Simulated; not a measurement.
**SiO (singlet): correlated methods under varied settings**

Aim: run SiO (singlet) at one geometry under a spread of methods and options, and see what each costs and gives.

Method: the settings change from run to run; program: unnamed code, Gaussian basis.

14 further runs of the same task are left out: 4 that didn't finish, 10 set aside as unsound or not needed.

## Step 1: The geometry

The geometry is a PBE0/def2-TZVPD stationary point (not a proven minimum) of the parent state, kept for this charge and spin.

2 atoms, charge 0, spin multiplicity 1.

Atoms are counted from 1 here; the program's logs count them from 0.

Bond lengths: Si1–O2 1.561 Å.

## Step 2: NEVPT2(2,2)/STO-3G

Input file in.yaml:

```yaml
crystal:
  periodic: [false, false, false]
  atoms:
    - {symbol: Si, position_ang: [0.000000, 0.000000, 0.000000]}
    - {symbol: O, position_ang: [0.000000, 0.000000, 1.560700]}
basis:
  gaussian: {orbitals: STO-3G}
correlation: {method: sc_nevpt2, electrons: valence, active_space: {window: {electrons: 2, orbitals: 2}, states: [{multiplicity: 1, weights: [1, 1]}, {multiplicity: 3, weights: [1]}]}}
```

Started as:

```bash
dft run in.yaml --threads 1 --pin off --events-out ev --progress --plain --max-ram 2393MiB
```

Log:

```text
Functional definition: HF
  name "HF"
  cite "Fock, Z. Phys. 61, 126 (1930) doi:10.1007/BF01340294"
  parent pbe
  exchange = exact_x
  correlation = 0
224 factors; integrals over basis functions are off by at most 3.8e-8 eV
mean field evaluation 1: about -9773.7978 eV, gradient 3.5e1 eV
mean field evaluation 2: about -9773.8150 eV, gradient 3.5e1 eV
mean field evaluation 4: about -9779.4481 eV, gradient 4.6e0 eV
mean field evaluation 8: about -9779.5082 eV, gradient 6.4e-5 eV
mean field -9779.50817283 eV, -359.3902965629 hartree, gradient 3.0e-6 eV, S^2 0.000000; 0 other end points of the search recorded, 0 dependent functions left out; unrestricted orbitals would lower it
reference -9779.50817283 eV, -359.3902965629 hartree; 11, 11 occupied and 3, 3 virtual orbitals, 224 factors
state -9778.45575312 eV, -359.3516208518 hartree
state -9775.87986100 eV, -359.2569585624 hartree
state -9778.45575312 eV, -359.3516208518 hartree; corrected -9784.64116234 eV, -359.5789304481 hartree
state -9775.87986100 eV, -359.2569585624 hartree; corrected -9777.74975069 eV, -359.3256757410 hartree
state -9776.46168758 eV, -359.2783402947 hartree
state -9776.46168758 eV, -359.2783402947 hartree; corrected -9778.20000604 eV, -359.3422223200 hartree
Total energy: -9780.19697302 eV, -359.4156095030 hartree
```

Wall time 0.15 s (1 thread of Arm Neoverse V2, shared host).

From the report: 4 determinants; active occupations (of the averaged states) 1.33, 0.67.

## Step 3: BCCD on UHF/aug-cc-pVDZ

Input file in.yaml:

```yaml
crystal:
  periodic: [false, false, false]
  atoms:
    - {symbol: Si, position_ang: [0.000000, 0.000000, 0.000000]}
    - {symbol: O, position_ang: [0.000000, 0.000000, 1.560700]}
basis:
  gaussian: {orbitals: aug-cc-pVDZ}
magnetization: {spin_polarized: true, initial_magnetization: 0}
correlation: {method: bccd, electrons: outside_noble_gas}
scf: {lower_state_search: off}
```

Same command.

Log:

```text
Functional definition: HF
  name "HF"
  cite "Fock, Z. Phys. 61, 126 (1930) doi:10.1007/BF01340294"
  parent pbe
  exchange = exact_x
  correlation = 0
these checks for a lower state are left out or cut short: stability, starts, cluster_reference, orbital_swaps, neighbouring_geometries, increment
499 factors; integrals over basis functions are off by at most 1.1e-3 eV
mean field evaluation 1: about -9894.1848 eV, gradient 3.5e1 eV
mean field evaluation 2: about -9894.1856 eV, gradient 3.5e1 eV
mean field evaluation 4: about -9899.4479 eV, gradient 2.0e0 eV
mean field evaluation 8: about -9899.4879 eV, gradient 7.6e-5 eV
mean field -9899.48794609 eV, -363.7994719049 hartree, gradient 1.2e-6 eV, S^2 0.000000; 0 other end points of the search recorded, 0 dependent functions left out
6 core orbitals not correlated: weight in the atoms' cores, before any rotation towards them, 1.000 or more for the frozen orbitals, at most 0.000 for the correlated occupied ones
reference -9899.48794609 eV, -363.7994719049 hartree; 5, 5 occupied and 39, 39 virtual orbitals, 499 factors
second order -8.02339901 eV of doubles, -0.00000000 eV of singles
cycle   1  -7.47545737 eV  change    5.5e-1 eV  update   1.5e-1
cycle   2  -7.90849214 eV  change   -4.3e-1 eV  update   9.4e-2
cycle   3  -8.03906404 eV  change   -1.3e-1 eV  update   3.3e-2
cycle   4  -8.03613470 eV  change    2.9e-3 eV  update   1.2e-2
cycle   5  -8.03154201 eV  change    4.6e-3 eV  update   3.0e-3
cycle   6  -8.03098361 eV  change    5.6e-4 eV  update   1.5e-3
cycle   7  -8.03056643 eV  change    4.2e-4 eV  update   5.1e-4
cycle   8  -8.03022840 eV  change    3.4e-4 eV  update   1.4e-4
cycle   9  -8.03021984 eV  change    8.6e-6 eV  update   4.0e-5
cycle  10  -8.03022595 eV  change   -6.1e-6 eV  update   1.3e-5
cycle  11  -8.03021821 eV  change    7.7e-6 eV  update   5.1e-6
Total energy: -9907.51816430 eV, -364.0945769809 hartree
Checks for a lower state left out: stability, starts, cluster_reference, orbital_swaps, neighbouring_geometries, increment
```

Wall time 0.99 s (1 thread of Arm Neoverse V2, shared host).

From the report: ⟨S²⟩ of the determinant 0.000 (pure singlet: 0.00); correlation -8.0302 eV; largest double amplitude 0.05.

## Step 4: NEVPT2(6,5)/6-31++G**

Input file in.yaml:

```yaml
crystal:
  periodic: [false, false, false]
  atoms:
    - {symbol: Si, position_ang: [0.000000, 0.000000, 0.000000]}
    - {symbol: O, position_ang: [0.000000, 0.000000, 1.560700]}
basis:
  gaussian: {orbitals: "6-31++G**"}
correlation: {method: sc_nevpt2, electrons: valence, active_space: {window: {electrons: 6, orbitals: 5}, states: [{multiplicity: 1, weights: [1, 0.5]}]}}
accuracy: high
```

Launched as before.

Log:

```text
Functional definition: HF
  name "HF"
  cite "Fock, Z. Phys. 61, 126 (1930) doi:10.1007/BF01340294"
  parent pbe
  exchange = exact_x
  correlation = 0
665 factors; integrals over basis functions are off by at most 3.9e-9 eV
mean field evaluation 1: about -9893.6478 eV, gradient 4.9e1 eV
mean field evaluation 2: about -9893.6576 eV, gradient 4.9e1 eV
mean field evaluation 4: about -9898.8865 eV, gradient 2.9e0 eV
mean field evaluation 8: about -9898.9261 eV, gradient 1.2e-1 eV
mean field -9898.92616545 eV, -363.7788268473 hartree, gradient 4.9e-8 eV, S^2 0.000000; 0 other end points of the search recorded, 0 dependent functions left out
reference -9898.92616545 eV, -363.7788268473 hartree; 11, 11 occupied and 31, 31 virtual orbitals, 665 factors
state -9900.60941310 eV, -363.8406850573 hartree
state -9895.58855510 eV, -363.6561719290 hartree
state -9900.60941310 eV, -363.8406850573 hartree; corrected -9906.19958716 eV, -364.0461201647 hartree
state -9895.58855510 eV, -363.6561719290 hartree; corrected -9900.80077972 eV, -363.8477176508 hartree
Total energy: -9904.39998468 eV, -363.9799859934 hartree
```

Run time: 1.1 s. Hardware: 1 thread of Arm Neoverse V2, shared host.

From the report: 52 determinants; active occupations (of the averaged states) 1.97, 1.94, 1.60, 0.41, 0.09.

## Step 5: BCCD(T) on RHF/aug-cc-pVDZ

Input file in.yaml:

```yaml
crystal:
  periodic: [false, false, false]
  atoms:
    - {symbol: Si, position_ang: [0.000000, 0.000000, 0.000000]}
    - {symbol: O, position_ang: [0.000000, 0.000000, 1.560700]}
basis:
  gaussian: {orbitals: aug-cc-pVDZ}
magnetization: {spin_polarized: false}
correlation: {method: bccd_t, electrons: outside_noble_gas}
accuracy: high
scf: {lower_state_search: full}
output: {forces: true}
```

Same command.

Log:

```text
Functional definition: HF
  name "HF"
  cite "Fock, Z. Phys. 61, 126 (1930) doi:10.1007/BF01340294"
  parent pbe
  exchange = exact_x
  correlation = 0
863 factors; integrals over basis functions are off by at most 3.1e-9 eV
mean field evaluation 1: about -9894.1805 eV, gradient 4.9e1 eV
mean field evaluation 2: about -9894.1844 eV, gradient 4.9e1 eV
mean field evaluation 4: about -9899.4479 eV, gradient 2.8e0 eV
mean field evaluation 8: about -9899.4880 eV, gradient 9.7e-5 eV
mean field evaluation 16: about -9899.4429 eV, gradient 2.8e0 eV
mean field -9899.48798828 eV, -363.7994734555 hartree, gradient 2.4e-8 eV, S^2 0.000000; 0 other end points of the search recorded, 0 dependent functions left out
6 core orbitals not correlated: weight in the atoms' cores, before any rotation towards them, 1.000 or more for the frozen orbitals, at most 0.000 for the correlated occupied ones
reference -9899.48798828 eV, -363.7994734555 hartree; 5, 5 occupied and 39, 39 virtual orbitals, 863 factors
second order -8.02341415 eV of doubles, -0.00000000 eV of singles
cycle   1  -7.47546378 eV  change    5.5e-1 eV  update   1.5e-1
cycle   2  -7.90278508 eV  change   -4.3e-1 eV  update   9.4e-2
cycle   3  -8.04600211 eV  change   -1.4e-1 eV  update   3.1e-2
cycle   4  -8.03541463 eV  change    1.1e-2 eV  update   1.2e-2
cycle   5  -8.03020823 eV  change    5.2e-3 eV  update   3.0e-3
cycle   6  -8.03110690 eV  change   -9.0e-4 eV  update   1.5e-3
cycle   7  -8.03081761 eV  change    2.9e-4 eV  update   5.0e-4
cycle   8  -8.03027473 eV  change    5.4e-4 eV  update   1.3e-4
cycle   9  -8.03022786 eV  change    4.7e-5 eV  update   3.9e-5
cycle  10  -8.03023531 eV  change   -7.4e-6 eV  update   1.3e-5
cycle  11  -8.03022466 eV  change    1.1e-5 eV  update   5.3e-6
cycle  12  -8.03022620 eV  change   -1.5e-6 eV  update   2.3e-6
cycle  13  -8.03023031 eV  change   -4.1e-6 eV  update   7.8e-7
cycle  14  -8.03022933 eV  change    9.8e-7 eV  update   2.5e-7
cycle  15  -8.03022982 eV  change   -4.9e-7 eV  update   1.3e-7
cycle  16  -8.03022990 eV  change   -7.9e-8 eV  update   4.1e-8
cycle  17  -8.03022937 eV  change    5.4e-7 eV  update   1.2e-7
cycle  18  -8.03022951 eV  change   -1.4e-7 eV  update   5.4e-8
cycle  19  -8.03022949 eV  change    1.9e-8 eV  update   2.0e-8
cycle  20  -8.03022948 eV  change    9.2e-9 eV  update   1.1e-8
cycle  21  -8.03022948 eV  change   8.4e-10 eV  update   5.0e-9
cycle  22  -8.03022947 eV  change    1.6e-9 eV  update   2.6e-9
cycle  23  -8.03022947 eV  change  -2.4e-11 eV  update   1.1e-9
cycle  24  -8.03022948 eV  change   -1.2e-9 eV  update  4.3e-10
perturbative correction -0.45822450 eV, -0.0168394396 hartree
the calculation of the forces begins
Total energy: -9907.97644226 eV, -364.1114183852 hartree
Atom 0 at     0.000000     0.000000     0.000000 Å, force    -0.000000     0.000000    -0.167535 eV/Å
Atom 1 at     0.000000     0.000000     1.560700 Å, force     0.000000    -0.000000     0.167535 eV/Å
Dipole moment:     0.000000     0.000000    -0.641631 e Å
```

Run time: 3.6 s. Hardware: 1 thread of Arm Neoverse V2, shared host.

From the report: correlation -8.4885 eV; largest double amplitude 0.05.

## Step 6: CCSDT(Q)/B on UHF/def2-SVP

Input file in.yaml:

```yaml
crystal:
  periodic: [false, false, false]
  atoms:
    - {symbol: Si, position_ang: [0.000000, 0.000000, 0.000000]}
    - {symbol: O, position_ang: [0.000000, 0.000000, 1.560700]}
basis:
  gaussian: {orbitals: def2-SVP}
magnetization: {spin_polarized: true, initial_magnetization: 0}
correlation: {method: ccsdt_q_b, electrons: valence}
output: {forces: true}
```

The command is unchanged.

Log:

```text
Functional definition: HF
  name "HF"
  cite "Fock, Z. Phys. 61, 126 (1930) doi:10.1007/BF01340294"
  parent pbe
  exchange = exact_x
  correlation = 0
470 factors; integrals over basis functions are off by at most 1.7e-7 eV
mean field evaluation 1: about -9890.0162 eV, gradient 3.3e1 eV
mean field evaluation 2: about -9890.0171 eV, gradient 3.3e1 eV
mean field evaluation 4: about -9894.8479 eV, gradient 1.7e0 eV
mean field evaluation 8: about -9894.8770 eV, gradient 2.9e-5 eV
mean field evaluation 16: about -9894.8757 eV, gradient 6.6e-2 eV
mean field evaluation 32: about -9894.3315 eV, gradient 2.6e0 eV
mean field evaluation 64: about -9891.7034 eV, gradient 1.2e-3 eV
mean field evaluation 96: about -9887.6695 eV, gradient 3.1e-1 eV
mean field -9894.87704416 eV, -363.6300243843 hartree, gradient 1.7e-6 eV, S^2 0.000000; 5 other end points of the search recorded, 0 dependent functions left out
determinant -9894.87704416 eV, -363.6300243843 hartree, with singles and doubles -9902.54024622 eV, -363.9116418658 hartree
determinant -9891.70337978 eV, -363.5133943694 hartree, with singles and doubles -9897.62885197 eV, -363.7311514563 hartree
6 core orbitals not correlated: weight in the atoms' cores, before any rotation towards them, 1.000 or more for the frozen orbitals, at most 0.000 for the correlated occupied ones
reference -9894.87704416 eV, -363.6300243843 hartree; 5, 5 occupied and 21, 21 virtual orbitals, 470 factors
second order -7.55520067 eV of doubles, -0.00000000 eV of singles
cycle   1  -7.13569399 eV  change    4.2e-1 eV  update   1.7e-1
cycle   2  -7.66385971 eV  change   -5.3e-1 eV  update   1.4e-1
cycle   3  -8.00853530 eV  change   -3.4e-1 eV  update   3.9e-2
cycle   4  -8.03473941 eV  change   -2.6e-2 eV  update   1.5e-2
cycle   5  -8.01938100 eV  change    1.5e-2 eV  update   7.0e-3
cycle   6  -8.02371665 eV  change   -4.3e-3 eV  update   3.4e-3
cycle   7  -8.02512376 eV  change   -1.4e-3 eV  update   8.0e-4
cycle   8  -8.02530590 eV  change   -1.8e-4 eV  update   4.1e-4
cycle   9  -8.02516165 eV  change    1.4e-4 eV  update   1.5e-4
cycle  10  -8.02511580 eV  change    4.6e-5 eV  update   6.7e-5
cycle  11  -8.02506605 eV  change    5.0e-5 eV  update   2.5e-5
cycle  12  -8.02506919 eV  change   -3.1e-6 eV  update   9.4e-6
cycle  13  -8.02506678 eV  change    2.4e-6 eV  update   5.7e-6
cycle  14  -8.02506898 eV  change   -2.2e-6 eV  update   1.8e-6
cycle  15  -8.02506922 eV  change   -2.4e-7 eV  update   6.8e-7
cycle  16  -8.02506885 eV  change    3.7e-7 eV  update   3.6e-7
perturbative correction -0.03138841 eV, -0.0011535026 hartree
the calculation of the forces begins
Total energy: -9902.93350142 eV, -363.9260937276 hartree
Atom 0 at     0.000000     0.000000     0.000000 Å, force    -0.000000     0.000000     1.163272 eV/Å
Atom 1 at     0.000000     0.000000     1.560700 Å, force    -0.000000     0.000000    -1.163272 eV/Å
Dipole moment:     0.000000    -0.000000    -0.538797 e Å
```

Run time: 39 s. Hardware: 1 thread of Arm Neoverse V2, shared host; peak memory 0.56 GiB.

From the report: ⟨S²⟩ of the determinant 0.000 (pure singlet: 0.00); correlation -8.0565 eV; T1 0.033; largest double amplitude 0.10.

## Step 7: All runs side by side

```csv
level,correlated,functions,energy (eV),time
"NEVPT2(2,2)/STO-3G (mean of several states)",valence,14,-9780.1970,0.15 s
BCCD on UHF/aug-cc-pVDZ,outside noble gas,50,-9907.5182,0.99 s
"NEVPT2(6,5)/6-31++G** (mean of several states)",valence,42,-9904.4000,1.1 s
BCCD(T) on RHF/aug-cc-pVDZ,outside noble gas,50,-9907.9764,3.6 s
CCSDT(Q)/B on UHF/def2-SVP,valence,32,-9902.9335,39 s
```

## Step 8: What came out

| quantity | value |
| --- | --- |
| runs | 5 |
| quickest | NEVPT2(2,2)/STO-3G (mean of several states), 0.15 s |
| slowest | CCSDT(Q)/B on UHF/def2-SVP, 39 s |

What this shows: Total energies in different bases, with other cores or another treatment of relativity can't be set against each other. CCSDT(Q)/B on UHF/def2-SVP took 257 times as long as NEVPT2(2,2)/STO-3G (mean of several states); the jobs differ in more than the method.
